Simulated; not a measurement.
In DFT-PBEsol with PAW potentials, TiAl in the L1₀ or tetragonal B2 structure (P4/mmm) relaxes to a = 2.795 Å, c = 4.039 Å. Ti has 12 nearest neighbours from 2.79 Å (cuboctahedral); Al has 12 nearest neighbours from 2.79 Å (cuboctahedral). Against the elements it lies at -403 meV/atom, with no fitted shifts.

Electronic character: metallic (no gap).

An equation-of-state fit gives a bulk modulus of 120 GPa. The relaxed-ion elastic constants in GPa are C11 = 206, C12 = 63.2, C13 = 92.2, C33 = 176, C44 = 120, C66 = 39.4. The elastic constants imply a Debye temperature near 558 K. The phonon dispersion is stable (no imaginary branch). The highest mode at Γ lies at 312 cm⁻¹.

Measured, for comparison: c (Å) 4.077 [temperature not stated; as given in Rajendra R. Zope, Y. Mishin, Physical review. B, Condensed matter (2003), arXiv:cond-mat/0306298] against 4.039; ΔH_f (eV/atom) -0.38 [temperature not stated; as given in Rajendra R. Zope, Y. Mishin, Physical review. B, Condensed matter (2003), arXiv:cond-mat/0306298] against -0.40. The calculation is for a static lattice.

The cell was relaxed with PBEsol under the symmetry of its start. No spin polarisation was allowed. As this level gives no gap, shear constants depend on the k-mesh and smearing (Fermi–Dirac, 0.1 eV here). As this level gives no gap, phonon frequencies hold no LO–TO term and depend on the k-mesh and smearing (Fermi–Dirac, 0.1 eV here). Axis ratios of metals converge slowly with the k-mesh, so a and c are less sure than the volume. The references are the lowest solids computed at this level, not always the standard phases.

Potentials: the earlier of the program's two PAW sets. The files were generated under PBE; for other functionals the program regenerates the frozen cores, and for LDA and PBEsol the local potential too.
